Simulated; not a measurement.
# The cluster Pd2S2: a spread of methods and bases

Aim: run the cluster Pd2S2 under a spread of inputs, and see what each costs and gives.

Computed with an electronic-structure code, Gaussian basis. Level: the settings change from run to run.

## 1. The geometry

An earlier PBE0-D4/def2-SVP relaxation fixed the geometry. Pd takes a core potential in def2 sets; no spin-orbit term is included.

4 atoms, charge 0, spin multiplicity 1.

Atoms are counted from 1 here; the program's logs count them from 0.

Bond lengths: Pd1–S3 2.210 Å, Pd1–S4 2.210 Å, Pd2–S3 2.210 Å, Pd2–S4 2.210 Å. Angles: S3–Pd1–S4 102.4°, S3–Pd2–S4 102.4°, Pd1–S3–Pd2 77.6°, Pd1–S4–Pd2 77.6°.

## 2. HF/def2-TZVP

File in.yaml:

```yaml
crystal:
  periodic: [false, false, false]
  atoms:
    - {symbol: Pd, position_ang: [-0.016036, -1.383917, -0.067459]}
    - {symbol: Pd, position_ang: [0.016035, 1.383916, 0.067419]}
    - {symbol: S, position_ang: [1.721638, -0.018005, -0.039791]}
    - {symbol: S, position_ang: [-1.721638, 0.018006, 0.039832]}
basis:
  gaussian: {orbitals: def2-TZVP}
hamiltonian: {xc: {name: HF}}
scf: {omitted_lower_state_checks: [starts]}
```

Run with:

```bash
$ dft run in.yaml --threads 4 --pin off --events-out ev --progress --plain --max-ram 3916MiB
```

Output:

```text
Functional definition: HF
  name "HF"
  cite "Fock, Z. Phys. 61, 126 (1930) doi:10.1007/BF01340294"
  parent pbe
  exchange = exact_x
  correlation = 0
these checks for a lower state are left out or cut short: starts
1632 factors; their error is unknown
mean field evaluation 1: about -28536.3573 eV, gradient 6.8e1 eV
mean field evaluation 2: about -28527.0283 eV, gradient 1.1e2 eV
mean field evaluation 4: about -28545.7745 eV, gradient 1.4e0 eV
mean field evaluation 8: about -28545.8006 eV, gradient 1.0e-1 eV
mean field evaluation 16: about -28546.4426 eV, gradient 5.9e-3 eV
mean field evaluation 32: about -28547.4338 eV, gradient 3.3e-1 eV
mean field -28547.44159000 eV, -1049.0991282817 hartree, gradient 8.2e-6 eV, S^2 0.000000; 0 other end points of the search recorded, 0 dependent functions left out
reference -28547.44159000 eV, -1049.0991282817 hartree; 34, 34 occupied and 120, 120 virtual orbitals, 1632 factors
Total energy: -28547.44159000 eV, -1049.0991282817 hartree
Checks for a lower state left out: starts
```

Wall time 5.5 s (4 threads of Arm Neoverse V1, shared host); peak memory 0.56 GiB.

## 3. CAM-B3LYP/def2-SVPD

Set apart from the defaults: charge +1, multiplicity 2, coordinates scaled by 1.05.

File in.yaml:

```yaml
crystal:
  periodic: [false, false, false]
  atoms:
    - {symbol: Pd, position_ang: [-0.016838, -1.453113, -0.070832]}
    - {symbol: Pd, position_ang: [0.016837, 1.453112, 0.070789]}
    - {symbol: S, position_ang: [1.807720, -0.018905, -0.041780]}
    - {symbol: S, position_ang: [-1.807719, 0.018907, 0.041823]}
basis:
  gaussian: {orbitals: def2-SVPD}
total_charge: 1
magnetization: {spin_polarized: true, initial_magnetization: 1}
hamiltonian: {xc: {name: CAM-B3LYP}}
scf: {omitted_lower_state_checks: [starts]}
output: {forces: true}
```

Launched as before.

Output, cut to the lines that bear on the results:

```text
Functional definition: CAM-B3LYP
  name "CAM-B3LYP"
  cite "Yanai, Tew & Handy, Chem. Phys. Lett. 393, 51 (2004) doi:10.1016/j.cplett.2004.06.011"
  cite "Iikura, Tsuneda, Yanai & Hirao, J. Chem. Phys. 115, 3540 (2001) doi:10.1063/1.1383587"
  cite "Becke, Phys. Rev. A 38, 3098 (1988) doi:10.1103/PhysRevA.38.3098"
  cite "Lee, Yang & Parr, Phys. Rev. B 37, 785 (1988) doi:10.1103/PhysRevB.37.785"
  cite "Vosko, Wilk & Nusair, Can. J. Phys. 58, 1200 (1980) doi:10.1139/p80-159"
[...]
  # Exact exchange under (alpha + beta erf(omega r))/r, Becke's under what is left of 1/r.
[...]
1164 factors; integrals over basis functions are off by at most 1.2e-4 eV
336 factors; integrals over basis functions are off by at most 2.2e-5 eV
[...]
mean field -28613.96984016 eV, -1051.5439963807 hartree, gradient 5.3e-7 eV, S^2 1.856184; 0 other end points of the search recorded, 0 dependent functions left out
[...]
reference -28613.96996767 eV, -1051.5440010663 hartree; 34, 33 occupied and 88, 89 virtual orbitals, 1164 factors
WARN: the results are in doubt because the forces break the atoms' symmetry
Total energy: -28613.96996767 eV, -1051.5440010663 hartree
Atom 0 at    -0.016838    -1.453113    -0.070832 Å, force    -0.638589     0.250570     0.026740 eV/Å
Atom 1 at     0.016837     1.453112     0.070789 Å, force    -0.644239    -0.237129     0.002974 eV/Å
Atom 2 at     1.807720    -0.018905    -0.041780 Å, force    -0.356901     0.003722     0.008243 eV/Å
Atom 3 at    -1.807719     0.018907     0.041823 Å, force     1.639729    -0.017163    -0.037957 eV/Å
Dipole moment:    -0.153463     0.001605     0.003537 e Å
In doubt: the forces break the atoms' symmetry
Checks for a lower state left out: starts
```

Run time: 21 s. Hardware: 4 threads of Arm Neoverse V1, shared host; peak memory 0.57 GiB.

Largest force 1.640 eV/Å, ⟨S²⟩ 1.856. The spin excess of 1.11 shows a contaminated determinant. The log holds a warning on this run.

## 4. PBE0/def2-TZVP

Set apart from the defaults: coordinates scaled by 1.05, finite nuclei, D3(BJ) dispersion.

Edit in.yaml of step 3 so:

```diff
@@ -8,7 +8,4 @@
 basis:
-  gaussian: {orbitals: def2-SVPD}
-total_charge: 1
-magnetization: {spin_polarized: true, initial_magnetization: 1}
-hamiltonian: {xc: {name: CAM-B3LYP}}
-scf: {omitted_lower_state_checks: [starts]}
+  gaussian: {orbitals: def2-TZVP, nuclear_model: gaussian}
+hamiltonian: {xc: {name: PBE0}, dispersion: d3bj}
 output: {forces: true}
```

The command is unchanged.

Output, cut to the lines that bear on the results:

```text
Functional definition: PBE0
  name "PBE0"
  cite "Adamo & Barone, J. Chem. Phys. 110, 6158 (1999) doi:10.1063/1.478522"
  cite "Perdew, Burke & Ernzerhof, Phys. Rev. Lett. 77, 3865 (1996) doi:10.1103/PhysRevLett.77.3865"
  parent pbe
[...]
1352 factors; their error is unknown
[...]
mean field -28625.18929277 eV, -1051.9563036590 hartree, gradient 1.2e-5 eV, S^2 0.000000; 3 other end points of the search recorded, 0 dependent functions left out
[...]
reference -28625.18932922 eV, -1051.9563049985 hartree; 34, 34 occupied and 120, 120 virtual orbitals, 1352 factors
Total energy: -28625.39102395 eV, -1051.9637171431 hartree
Atom 0 at    -0.016838    -1.453113    -0.070832 Å, force     0.025529     2.203150     0.107495 eV/Å
Atom 1 at     0.016837     1.453112     0.070789 Å, force    -0.025523    -2.203138    -0.107225 eV/Å
Atom 2 at     1.807720    -0.018905    -0.041780 Å, force    -2.301276     0.024063     0.053080 eV/Å
Atom 3 at    -1.807719     0.018907     0.041823 Å, force     2.301269    -0.024076    -0.053349 eV/Å
Dipole moment:    -0.000000    -0.000001    -0.000017 e Å
```

It took 8 s on 4 threads of Arm Neoverse V1, shared host; peak memory 0.58 GiB.

Largest force 2.302 eV/Å, dipole 0.00 D.

## 5. r2SCANh/def2-SVPD

This run has D3(BJ) dispersion, the search for lower states set to light.

File in.yaml:

```yaml
crystal:
  periodic: [false, false, false]
  atoms:
    - {symbol: Pd, position_ang: [-0.016036, -1.383917, -0.067459]}
    - {symbol: Pd, position_ang: [0.016035, 1.383916, 0.067419]}
    - {symbol: S, position_ang: [1.721638, -0.018005, -0.039791]}
    - {symbol: S, position_ang: [-1.721638, 0.018006, 0.039832]}
basis:
  gaussian: {orbitals: def2-SVPD}
hamiltonian: {xc: {name: r2SCANh}, dispersion: d3bj}
scf: {lower_state_search: light}
output: {forces: true}
```

The command is unchanged.

Output, cut to the lines that bear on the results:

```text
Warning: the engine holds no damping parameters fitted to this dispersion correction and functional, so the run takes those fitted to r2scanh beside the three-body term, which d3bj leaves out (hamiltonian.dispersion, under Limitations)
Functional definition: r2SCANh
  name "r2SCANh"
  cite "Bursch, Neugebauer, Ehlert & Grimme, J. Chem. Phys. 156, 134105 (2022) doi:10.1063/5.0086040"
  cite "Furness, Kaplan, Ning, Perdew & Sun, J. Phys. Chem. Lett. 11, 8208 (2020) doi:10.1021/acs.jpclett.0c02405"
  cite "Furness, Kaplan, Ning, Perdew & Sun, J. Phys. Chem. Lett. 11, 9248 (2020) doi:10.1021/acs.jpclett.0c03077"
  parent r2scan
[...]
1164 factors; integrals over basis functions are off by at most 1.0e-4 eV
[...]
mean field -28624.97594280 eV, -1051.9484631925 hartree, gradient 1.7e-6 eV, S^2 0.000000; 4 other end points of the search recorded, 0 dependent functions left out
[...]
reference -28624.97595711 eV, -1051.9484637183 hartree; 34, 34 occupied and 88, 88 virtual orbitals, 1164 factors
Total energy: -28625.03812287 eV, -1051.9507482678 hartree
Atom 0 at    -0.016036    -1.383917    -0.067459 Å, force     0.001106     0.095284     0.004747 eV/Å
Atom 1 at     0.016035     1.383916     0.067419 Å, force    -0.001101    -0.095248    -0.004538 eV/Å
Atom 2 at     1.721638    -0.018005    -0.039791 Å, force     0.020676    -0.000234    -0.000583 eV/Å
Atom 3 at    -1.721638     0.018006     0.039832 Å, force    -0.020681     0.000198     0.000373 eV/Å
Dipole moment:    -0.000000    -0.000002    -0.000014 e Å
```

Run time: 12 s. Hardware: 4 threads of Arm Neoverse V1, shared host.

Largest force 0.095 eV/Å, dipole 0.00 D.

## 6. All runs side by side

```csv
level,charge,multiplicity,geometry,functions,energy (eV),time
HF/def2-TZVP,0,1,relaxed,154,-28547.442,5.5 s
CAM-B3LYP/def2-SVPD,1,2,scaled,122,-28613.970,21 s
PBE0/def2-TZVP,0,1,scaled,154,-28625.391,8 s
r2SCANh/def2-SVPD,0,1,relaxed,122,-28625.038,12 s
```

## 7. Summary of results

| quantity | value |
| --- | --- |
| runs | 4 |
| quickest | HF/def2-TZVP, 5.5 s |
| slowest | CAM-B3LYP/def2-SVPD, 21 s |
| spread of total energies, same state and geometry | 77.6 eV |

**Reading.** Run time spans a factor of 4, from HF/def2-TZVP to CAM-B3LYP/def2-SVPD. The jobs differ in tasks and options as well as level. Total energies at one charge and spin differ by 78 eV between levels, so only differences within one level mean anything. At the PBE0-D4/def2-SVP geometry and in the same state, the sound runs without point charges leave forces up to 0.10 eV/Å (r2SCANh/def2-SVPD), against 2.3 eV/Å where the atoms were moved.
